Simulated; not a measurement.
# H3O (doublet): correlated methods under varied settings at distance H1–H2 along a hydrogen transfer = 0.776 Å

Aim: run H3O (doublet) at one geometry under a spread of methods and options, and see what each costs and gives.

Method: the settings change from run to run; program: unnamed code, Gaussian basis.

8 further runs of the same task are left out: 6 that didn't finish, 2 set aside as unsound or not needed.

## 1. The system

The geometry derives from fragments relaxed apart (PBE0/def2-TZVP) and kept rigid, so it is no stationary point. A hydrogen atom is moved between rigid fragments.

4 atoms, charge 0, spin multiplicity 2.

Atoms are counted from 1 here; the program's logs count them from 0.

Bond lengths: H1–H2 0.776 Å, H2–O3 1.176 Å, O3–H4 0.973 Å. Angles: H1–H2–O3 180.0°, H2–O3–H4 105.0°.

## 2. BCCD/6-31G*

in.yaml

```yaml
crystal:
  periodic: [false, false, false]
  atoms:
    - {symbol: H, position_ang: [-1.799608, 0.049803, 0.000000]}
    - {symbol: H, position_ang: [-1.023608, 0.049803, 0.000000]}
    - {symbol: O, position_ang: [0.152392, 0.049803, 0.000000]}
    - {symbol: H, position_ang: [0.404250, -0.890147, 0.000000]}
basis:
  gaussian: {orbitals: "6-31G*"}
magnetization: {spin_polarized: false, initial_magnetization: 1}
hamiltonian: {xc: {name: PBE}}
correlation: {method: bccd, electrons: outside_noble_gas}
scf: {lower_state_search: light}
output: {forces: true}
```

The run is started by

```bash
dft run in.yaml --threads 1 --pin off --events-out ev --progress --plain --max-ram 2393MiB
```

Output:

```text
Functional definition: PBE
  name "PBE"
  cite "Perdew, Burke & Ernzerhof, Phys. Rev. Lett. 77, 3865 (1996) doi:10.1103/PhysRevLett.77.3865"
  parent pbe
  parameter kappa = 0.804
  parameter beta = 0.06672455060314922
  exchange = pbe_x(kappa = kappa, mu = beta*pi^2/3)
  correlation = pbe_c(beta = beta)
221 factors; integrals over basis functions are off by at most 7.8e-4 eV
mean field evaluation 1: about -2086.3842 eV, gradient 4.1e1 eV
mean field evaluation 2: about -2086.3782 eV, gradient 4.1e1 eV
mean field evaluation 4: about -2089.4290 eV, gradient 7.2e0 eV
mean field evaluation 8: about -2089.6989 eV, gradient 3.4e-1 eV
mean field evaluation 16: about -2086.7094 eV, gradient 1.8e1 eV
mean field evaluation 32: about -2087.6095 eV, gradient 1.1e0 eV
mean field -2089.69921365 eV, -76.7950296525 hartree, gradient 7.6e-6 eV, S^2 0.750000; 4 other end points of the search recorded, 0 dependent functions left out
mean field evaluation 64: about -2079.2782 eV, gradient 1.7e-2 eV
1 core orbitals not correlated: weight in the atoms' cores, before any rotation towards them, 1.000 or more for the frozen orbitals, at most 0.000 for the correlated occupied ones
reference -2080.00572407 eV, -76.4388004812 hartree; 5, 4 occupied and 15, 16 virtual orbitals, 221 factors
second order -5.40038823 eV of doubles, -0.33197266 eV of singles
cycle   1  -5.78204765 eV  change   -4.3e-2 eV  update   4.6e-2
cycle   2  -5.91302980 eV  change   -1.3e-1 eV  update   1.5e-2
cycle   3  -5.94671064 eV  change   -3.4e-2 eV  update   6.4e-3
cycle   4  -5.94732292 eV  change   -6.1e-4 eV  update   2.4e-3
cycle   5  -5.94734750 eV  change   -2.5e-5 eV  update   1.4e-3
cycle   6  -5.94703902 eV  change    3.1e-4 eV  update   6.5e-4
cycle   7  -5.94695096 eV  change    8.8e-5 eV  update   2.9e-4
cycle   8  -5.94685616 eV  change    9.5e-5 eV  update   1.0e-4
cycle   9  -5.94683188 eV  change    2.4e-5 eV  update   3.2e-5
cycle  10  -5.94682885 eV  change    3.0e-6 eV  update   1.0e-5
cycle  11  -5.94683276 eV  change   -3.9e-6 eV  update   4.0e-6
cycle  12  -5.94683170 eV  change    1.1e-6 eV  update   1.6e-6
cycle  13  -5.94683170 eV  change    1.3e-9 eV  update   4.8e-7
the calculation of the forces begins
Total energy: -2085.95255577 eV, -76.6573425153 hartree
Atom 0 at    -1.799608     0.049803     0.000000 Å, force    -3.086929    -0.150526    -0.000000 eV/Å
Atom 1 at    -1.023608     0.049803     0.000000 Å, force     1.867882    -0.040541     0.000000 eV/Å
Atom 2 at     0.152392     0.049803     0.000000 Å, force     1.478423     0.579001     0.000000 eV/Å
Atom 3 at     0.404250    -0.890147     0.000000 Å, force    -0.259376    -0.387933    -0.000000 eV/Å
Dipole moment:    -0.096766    -0.353964     0.000000 e Å
```

Wall time 0.99 s (1 thread of AMD EPYC 9R45, shared host).

From the report: correlation -5.9468 eV; largest double amplitude 0.05.

## 3. NEVPT2(1,8)/cc-pVDZ

in.yaml

```yaml
crystal:
  periodic: [false, false, false]
  atoms:
    - {symbol: H, position_ang: [-1.799608, 0.049803, 0.000000]}
    - {symbol: H, position_ang: [-1.023608, 0.049803, 0.000000]}
    - {symbol: O, position_ang: [0.152392, 0.049803, 0.000000]}
    - {symbol: H, position_ang: [0.404250, -0.890147, 0.000000]}
basis:
  gaussian: {orbitals: cc-pVDZ}
magnetization: {spin_polarized: false, initial_magnetization: 1}
correlation: {method: sc_nevpt2, electrons: valence, active_space: {window: {electrons: 1, orbitals: 8}, states: [{multiplicity: 2, weights: [1, 0.5]}]}}
scf: {lower_state_search: full}
```

Launched as before.

Output:

```text
Functional definition: HF
  name "HF"
  cite "Fock, Z. Phys. 61, 126 (1930) doi:10.1007/BF01340294"
  parent pbe
  exchange = exact_x
  correlation = 0
463 factors; integrals over basis functions are off by at most 2.4e-7 eV
mean field evaluation 1: about -2079.0305 eV, gradient 2.5e1 eV
mean field evaluation 2: about -2079.0308 eV, gradient 2.5e1 eV
mean field evaluation 4: about -2080.6386 eV, gradient 1.7e0 eV
mean field evaluation 8: about -2080.7063 eV, gradient 2.9e-1 eV
mean field evaluation 16: about -2079.6513 eV, gradient 4.9e-1 eV
mean field evaluation 32: about -2080.7061 eV, gradient 8.4e-1 eV
mean field evaluation 64: about -2079.6472 eV, gradient 1.1e0 eV
mean field -2080.70871482 eV, -76.4646349145 hartree, gradient 1.8e-6 eV, S^2 0.750000; 9 other end points of the search recorded, 0 dependent functions left out
reference -2080.70871482 eV, -76.4646349145 hartree; 6, 5 occupied and 23, 24 virtual orbitals, 463 factors
state -2080.59053334 eV, -76.4602918253 hartree
state -2071.12247700 eV, -76.1123471724 hartree
state -2080.59053334 eV, -76.4602918253 hartree; corrected -2086.38818699 eV, -76.6733516674 hartree
state -2071.12247700 eV, -76.1123471724 hartree; corrected -2076.91994880 eV, -76.3254003316 hartree
WARN: 6 active orbitals are nearly empty or full. The corrections depend on them more than the energy does, and are more stable in an active space without them
Total energy: -2083.23210760 eV, -76.5573678888 hartree
```

It took 0.39 s on 1 thread of AMD EPYC 9R45, shared host.

From the report: 7 determinants; active occupations (of the averaged states) 0.67, 0.33, 0.00, 0.00, 0.00, 0.00, 0.00, 0.00. The report marks this result as in doubt.

## 4. CASCI(5,7)/6-31G

in.yaml

```yaml
crystal:
  periodic: [false, false, false]
  atoms:
    - {symbol: H, position_ang: [-1.799608, 0.049803, 0.000000]}
    - {symbol: H, position_ang: [-1.023608, 0.049803, 0.000000]}
    - {symbol: O, position_ang: [0.152392, 0.049803, 0.000000]}
    - {symbol: H, position_ang: [0.404250, -0.890147, 0.000000]}
basis:
  gaussian: {orbitals: 6-31G}
magnetization: {spin_polarized: false, initial_magnetization: 1}
correlation: {active_space: {window: {electrons: 5, orbitals: 7}, fixed_orbitals: true}}
accuracy: high
```

Same command.

Output:

```text
Functional definition: HF
  name "HF"
  cite "Fock, Z. Phys. 61, 126 (1930) doi:10.1007/BF01340294"
  parent pbe
  exchange = exact_x
  correlation = 0
283 factors; integrals over basis functions are off by at most 4.6e-9 eV
mean field evaluation 1: about -2078.0506 eV, gradient 2.4e1 eV
mean field evaluation 2: about -2078.0529 eV, gradient 2.4e1 eV
mean field evaluation 4: about -2079.6869 eV, gradient 1.7e0 eV
mean field evaluation 8: about -2079.7769 eV, gradient 1.6e-1 eV
mean field evaluation 16: about -2079.7773 eV, gradient 2.7e-8 eV
mean field evaluation 32: about -2079.7673 eV, gradient 3.0e-1 eV
mean field -2079.77734031 eV, -76.4304075326 hartree, gradient 2.7e-8 eV, S^2 0.750000; 6 other end points of the search recorded, 0 dependent functions left out
reference -2079.77734031 eV, -76.4304075326 hartree; 6, 5 occupied and 9, 10 virtual orbitals, 283 factors
state -2080.03516133 eV, -76.4398822802 hartree
Total energy: -2080.03516133 eV, -76.4398822802 hartree
```

It took 0.12 s on 1 thread of AMD EPYC 9R45, shared host.

From the report: 390 determinants; active occupations 2.00, 1.99, 1.00, 0.01, 0.00, 0.00, 0.00.

## 5. HF/cc-pVDZ

Edit in.yaml of step 4 so:

```diff
@@ -8,5 +8,6 @@
 basis:
-  gaussian: {orbitals: 6-31G}
+  gaussian: {orbitals: cc-pVDZ}
 magnetization: {spin_polarized: false, initial_magnetization: 1}
-correlation: {active_space: {window: {electrons: 5, orbitals: 7}, fixed_orbitals: true}}
+hamiltonian: {xc: hf}
 accuracy: high
+output: {orbitals: {seedname: orbitals}}
```

Launched as before.

Output:

```text
Functional definition: HF
  name "HF"
  cite "Fock, Z. Phys. 61, 126 (1930) doi:10.1007/BF01340294"
  parent pbe
  exchange = exact_x
  correlation = 0
535 factors; integrals over basis functions are off by at most 3.4e-9 eV
mean field evaluation 1: about -2079.0305 eV, gradient 2.5e1 eV
mean field evaluation 2: about -2079.0308 eV, gradient 2.5e1 eV
mean field evaluation 4: about -2080.6386 eV, gradient 1.7e0 eV
mean field evaluation 8: about -2080.7063 eV, gradient 2.9e-1 eV
mean field evaluation 16: about -2080.0084 eV, gradient 6.0e0 eV
mean field evaluation 32: about -2079.6520 eV, gradient 3.3e-1 eV
mean field -2080.70871485 eV, -76.4646349158 hartree, gradient 1.8e-8 eV, S^2 0.750000; 0 other end points of the search recorded, 0 dependent functions left out
reference -2080.70871485 eV, -76.4646349158 hartree; 6, 5 occupied and 23, 24 virtual orbitals, 535 factors
Total energy: -2080.70871485 eV, -76.4646349158 hartree
```

Run time: 0.12 s. Hardware: 1 thread of AMD EPYC 9R45, shared host.

## 6. HF/6-31G

Edit in.yaml of step 5 so:

```diff
@@ -8,3 +8,3 @@
 basis:
-  gaussian: {orbitals: cc-pVDZ}
+  gaussian: {orbitals: 6-31G}
 magnetization: {spin_polarized: false, initial_magnetization: 1}
```

The command is unchanged.

Output:

```text
Functional definition: HF
  name "HF"
  cite "Fock, Z. Phys. 61, 126 (1930) doi:10.1007/BF01340294"
  parent pbe
  exchange = exact_x
  correlation = 0
283 factors; integrals over basis functions are off by at most 4.6e-9 eV
mean field evaluation 1: about -2078.0506 eV, gradient 2.4e1 eV
mean field evaluation 2: about -2078.0529 eV, gradient 2.4e1 eV
mean field evaluation 4: about -2079.6869 eV, gradient 1.7e0 eV
mean field evaluation 8: about -2079.7769 eV, gradient 1.6e-1 eV
mean field evaluation 16: about -2079.7773 eV, gradient 2.7e-8 eV
mean field evaluation 32: about -2078.7244 eV, gradient 4.8e-1 eV
mean field -2079.77734031 eV, -76.4304075326 hartree, gradient 2.7e-8 eV, S^2 0.750000; 0 other end points of the search recorded, 0 dependent functions left out
reference -2079.77734031 eV, -76.4304075326 hartree; 6, 5 occupied and 9, 10 virtual orbitals, 283 factors
Total energy: -2079.77734031 eV, -76.4304075326 hartree
```

It took 0.09 s on 1 thread of AMD EPYC 9R45, shared host.

## 7. BCCD(T) on UHF/6-31G

Edit in.yaml of step 6 so:

```diff
@@ -9,5 +9,5 @@
   gaussian: {orbitals: 6-31G}
-magnetization: {spin_polarized: false, initial_magnetization: 1}
-hamiltonian: {xc: hf}
-accuracy: high
-output: {orbitals: {seedname: orbitals}}
+magnetization: {spin_polarized: true, initial_magnetization: 1}
+correlation: {method: bccd_t, electrons: outside_noble_gas}
+scf: {lower_state_search: off}
+output: {forces: true}
```

Same command.

Output:

```text
Functional definition: HF
  name "HF"
  cite "Fock, Z. Phys. 61, 126 (1930) doi:10.1007/BF01340294"
  parent pbe
  exchange = exact_x
  correlation = 0
these checks for a lower state are left out or cut short: starts, cluster_reference, orbital_swaps, neighbouring_geometries, increment
171 factors; integrals over basis functions are off by at most 9.3e-4 eV
mean field evaluation 1: about -2078.2591 eV, gradient 1.8e1 eV
mean field evaluation 2: about -2078.2621 eV, gradient 1.8e1 eV
mean field evaluation 4: about -2079.9738 eV, gradient 2.2e0 eV
mean field evaluation 8: about -2080.0612 eV, gradient 1.7e-1 eV
mean field -2080.06247059 eV, -76.4408858771 hartree, gradient 2.1e-6 eV, S^2 0.780152; 0 other end points of the search recorded, 0 dependent functions left out
1 core orbitals not correlated: weight in the atoms' cores, before any rotation towards them, 1.000 or more for the frozen orbitals, at most 0.000 for the correlated occupied ones
reference -2080.06247059 eV, -76.4408858771 hartree; 5, 4 occupied and 9, 10 virtual orbitals, 171 factors
second order -3.33980231 eV of doubles, -0.00000000 eV of singles
cycle   1  -3.54569083 eV  change   -2.1e-1 eV  update   5.3e-2
cycle   2  -3.72571002 eV  change   -1.8e-1 eV  update   2.4e-2
cycle   3  -3.75827497 eV  change   -3.3e-2 eV  update   1.1e-2
cycle   4  -3.75248725 eV  change    5.8e-3 eV  update   5.2e-3
cycle   5  -3.75029257 eV  change    2.2e-3 eV  update   2.1e-3
cycle   6  -3.75005457 eV  change    2.4e-4 eV  update   1.1e-3
cycle   7  -3.74976656 eV  change    2.9e-4 eV  update   4.1e-4
cycle   8  -3.74977463 eV  change   -8.1e-6 eV  update   1.9e-4
cycle   9  -3.74979837 eV  change   -2.4e-5 eV  update   7.7e-5
cycle  10  -3.74978748 eV  change    1.1e-5 eV  update   2.0e-5
cycle  11  -3.74979163 eV  change   -4.1e-6 eV  update   6.0e-6
cycle  12  -3.74979228 eV  change   -6.5e-7 eV  update   1.8e-6
cycle  13  -3.74979283 eV  change   -5.6e-7 eV  update   6.2e-7
perturbative correction -0.04645420 eV, -0.0017071604 hartree
the calculation of the forces begins
mean field evaluation 16: about -2080.0587 eV, gradient 7.6e-2 eV
Total energy: -2083.85871762 eV, -76.5803953824 hartree
Atom 0 at    -1.799608     0.049803     0.000000 Å, force    -2.964435    -0.196906    -0.000000 eV/Å
Atom 1 at    -1.023608     0.049803     0.000000 Å, force     1.151208     0.247985    -0.000000 eV/Å
Atom 2 at     0.152392     0.049803     0.000000 Å, force     1.667145     0.862289    -0.000000 eV/Å
Atom 3 at     0.404250    -0.890147     0.000000 Å, force     0.146082    -0.913368    -0.000000 eV/Å
Dipole moment:    -0.098810    -0.402153     0.000000 e Å
Checks for a lower state left out: starts, cluster_reference, orbital_swaps, neighbouring_geometries, increment
```

Run time: 0.36 s. Hardware: 1 thread of AMD EPYC 9R45, shared host.

From the report: ⟨S²⟩ of the determinant 0.780 (pure doublet: 0.75); correlation -3.7962 eV; largest double amplitude 0.05.

## 8. CCSDT(Q) on ROHF/6-31G*

in.yaml

```yaml
crystal:
  periodic: [false, false, false]
  atoms:
    - {symbol: H, position_ang: [-1.799608, 0.049803, 0.000000]}
    - {symbol: H, position_ang: [-1.023608, 0.049803, 0.000000]}
    - {symbol: O, position_ang: [0.152392, 0.049803, 0.000000]}
    - {symbol: H, position_ang: [0.404250, -0.890147, 0.000000]}
basis:
  gaussian: {orbitals: "6-31G*"}
magnetization: {spin_polarized: false, initial_magnetization: 1}
correlation: {method: ccsdt_q, electrons: all, diis_vectors: 4}
```

Launched as before.

Output:

```text
Functional definition: HF
  name "HF"
  cite "Fock, Z. Phys. 61, 126 (1930) doi:10.1007/BF01340294"
  parent pbe
  exchange = exact_x
  correlation = 0
348 factors; integrals over basis functions are off by at most 9.9e-8 eV
mean field evaluation 1: about -2078.6002 eV, gradient 2.5e1 eV
mean field evaluation 2: about -2078.6009 eV, gradient 2.5e1 eV
mean field evaluation 4: about -2080.1852 eV, gradient 1.7e0 eV
mean field evaluation 8: about -2080.2574 eV, gradient 2.6e-1 eV
mean field evaluation 16: about -2079.3988 eV, gradient 2.0e1 eV
mean field evaluation 32: about -2080.0957 eV, gradient 6.2e0 eV
mean field evaluation 64: about -2079.1662 eV, gradient 2.4e-1 eV
mean field evaluation 96: about -2079.1664 eV, gradient 2.2e-6 eV
mean field -2080.25925399 eV, -76.4481175339 hartree, gradient 1.8e-6 eV, S^2 0.750000; 6 other end points of the search recorded, 0 dependent functions left out
determinant -2080.25925399 eV, -76.4481175339 hartree, with singles and doubles -2086.03671356 eV, -76.6604352568 hartree
determinant -2079.16640588 eV, -76.4079561063 hartree, with singles and doubles -2084.18587432 eV, -76.5924181695 hartree
reference -2080.25925399 eV, -76.4481175339 hartree; 6, 5 occupied and 15, 16 virtual orbitals, 348 factors
second order -5.12078900 eV of doubles, -0.17658871 eV of singles
cycle   1  -5.51625708 eV  change   -2.1e-1 eV  update   6.6e-2
cycle   2  -5.79188671 eV  change   -2.8e-1 eV  update   2.7e-2
cycle   3  -5.86931656 eV  change   -7.7e-2 eV  update   1.7e-2
cycle   4  -5.86150299 eV  change    7.8e-3 eV  update   7.6e-3
cycle   5  -5.85915764 eV  change    2.3e-3 eV  update   2.7e-3
cycle   6  -5.85907526 eV  change    8.2e-5 eV  update   1.3e-3
cycle   7  -5.85976571 eV  change   -6.9e-4 eV  update   6.8e-4
cycle   8  -5.85987610 eV  change   -1.1e-4 eV  update   3.1e-4
cycle   9  -5.86009094 eV  change   -2.1e-4 eV  update   1.2e-4
cycle  10  -5.86012307 eV  change   -3.2e-5 eV  update   5.0e-5
cycle  11  -5.86012110 eV  change    2.0e-6 eV  update   1.9e-5
cycle  12  -5.86011407 eV  change    7.0e-6 eV  update   8.8e-6
cycle  13  -5.86010266 eV  change    1.1e-5 eV  update   4.1e-6
cycle  14  -5.86009945 eV  change    3.2e-6 eV  update   1.9e-6
cycle  15  -5.86009798 eV  change    1.5e-6 eV  update   9.6e-7
cycle  16  -5.86009803 eV  change   -5.5e-8 eV  update   5.5e-7
perturbative correction -0.01417373 eV, -0.0005208748 hartree
Total energy: -2086.13352575 eV, -76.6639930394 hartree
```

Wall time 3.2 s (1 thread of AMD EPYC 9R45, shared host).

From the report: correlation -5.8743 eV; T1 0.031; largest double amplitude 0.06.

## 9. The runs in one table

Where basis and cores are those of an earlier FCI/6-31G run (-2083.8755 eV), and the state is the same kind, the miss against it is given. † marks a result that the program doubts.

```csv
level,correlated,functions,energy (eV),from FCI (meV),time
BCCD/6-31G* (on PBE orbitals),outside noble gas,21,-2085.9526,,0.99 s
"NEVPT2(1,8)/cc-pVDZ (mean of several states) †",valence,29,-2083.2321,,0.39 s
"CASCI(5,7)/6-31G",,15,-2080.0352,3840.4,0.12 s
HF/cc-pVDZ,,29,-2080.7087,,0.12 s
HF/6-31G,,15,-2079.7773,4098.2,0.09 s
BCCD(T) on UHF/6-31G,outside noble gas,15,-2083.8587,16.8,0.36 s
CCSDT(Q) on ROHF/6-31G*,all,21,-2086.1335,,3.2 s
```

## 10. What came out

| quantity | value |
| --- | --- |
| runs | 7 |
| quickest | HF/6-31G, 0.09 s |
| slowest | CCSDT(Q) on ROHF/6-31G*, 3.2 s |

**Reading.** Total energies in different bases, with other cores or another treatment of relativity can't be set against each other. CCSDT(Q) on ROHF/6-31G* took 36 times as long as HF/6-31G; the jobs differ in more than the method. Hartree-Fock, CASSCF and CASCI lack dynamic correlation by design.
